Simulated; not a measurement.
CH₃NOS, singlet: a pair in one relaxed arrangement.

in.yaml

```yaml
crystal:
  periodic: [false, false, false]
  atoms:
    - {symbol: N, position_ang: [-0.003007, -0.030498, -1.207389]}
    - {symbol: H, position_ang: [-0.888304, 0.192275, -1.645410]}
    - {symbol: H, position_ang: [0.649311, 0.700454, -1.463435]}
    - {symbol: H, position_ang: [0.329039, -0.888965, -1.629220]}
    - {symbol: O, position_ang: [0.781493, 0.985358, 1.766656]}
    - {symbol: C, position_ang: [0.054938, 0.109669, 1.944231]}
    - {symbol: S, position_ang: [-0.923371, -1.068193, 2.234466]}
basis:
  gaussian: {orbitals: def2-SVP}
hamiltonian: {xc: {name: wB97M-V}}
```

Launched with

```bash
dft run in.yaml --threads 4 --pin off --events-out ev --progress --plain --max-ram 9574MiB
```

The run's output:

```
Functional definition: wB97M-V
  name "wB97M-V"
  cite "Mardirossian & Head-Gordon, J. Chem. Phys. 144, 214110 (2016) doi:10.1063/1.4952647"
  cite "Becke, J. Chem. Phys. 107, 8554 (1997) doi:10.1063/1.475007"
  cite "Vydrov & Van Voorhis, J. Chem. Phys. 133, 244103 (2010) doi:10.1063/1.3521275"
  # Of w^i u^j: cxij and so on, Table III.
  parameter omega = 0.3/bohr
  parameter cx = 0.15
  parameter cx01 = 1.007
  parameter cx10 = 0.259
  parameter css00 = 0.443
  parameter css04 = -1.437
  parameter css10 = -4.535
  parameter css20 = -3.390
  parameter css43 = 4.278
  parameter cos00 = 1.000
  parameter cos10 = 1.358
  parameter cos20 = 2.924
  parameter cos21 = -8.812
  parameter cos60 = -1.390
  parameter cos61 = 9.142
  parameter b = 6.0
  parameter c = 0.01
  gx(w, u) = 1 - cx + cx01*u + cx10*w
  gss(w, u) = css00 + css04*u^4 + css10*w + css20*w^2 + css43*w^4*u^3
  gos(w, u) = cos00 + cos10*w + (cos20 + cos21*u)*w^2 + (cos60 + cos61*u)*w^6
  exchange = spin_sum(e_x_unif_sr(omega)*gx(b97_w, b97_u_x)) + cx*exact_x_sr(omega) + exact_x_lr(omega)
  correlation = spin_sum(e_c_pw_mod_same_spin*gss(b97_w, b97_u_same))
      + integral(e_c_pw_mod_opposite_spin*gos(b97_w_opposite, b97_u_opposite)) + vv10(b, c)
733 factors; integrals over basis functions are off by at most 1.0e-3 eV
193 factors; integrals over basis functions are off by at most 9.2e-6 eV
mean field evaluation 1: about -15444.4724 eV, gradient 5.0e1 eV
mean field evaluation 2: about -15442.7038 eV, gradient 6.1e1 eV
mean field evaluation 4: about -15449.3325 eV, gradient 1.7e0 eV
mean field evaluation 8: about -15449.4586 eV, gradient 1.0e-1 eV
mean field evaluation 16: about -15449.4587 eV, gradient 6.5e-5 eV
mean field -15449.45865645 eV, -567.7571336053 hartree, gradient 6.5e-5 eV, S^2 0.000000; 0 other end points of the search recorded, 0 dependent functions left out
reference -15449.45868901 eV, -567.7571348018 hartree; 20, 20 occupied and 55, 55 virtual orbitals, 733 factors
Total energy: -15449.45868901 eV, -567.7571348018 hartree
```

The lines “mean field evaluation” count trial sets of orbitals through the whole run, from several starts and some on an approximate energy, so they need not fall steadily or lie above the final value.

The run took about 1.1 s on 4 CPU threads of an Intel Xeon 6975P-C (shared host).
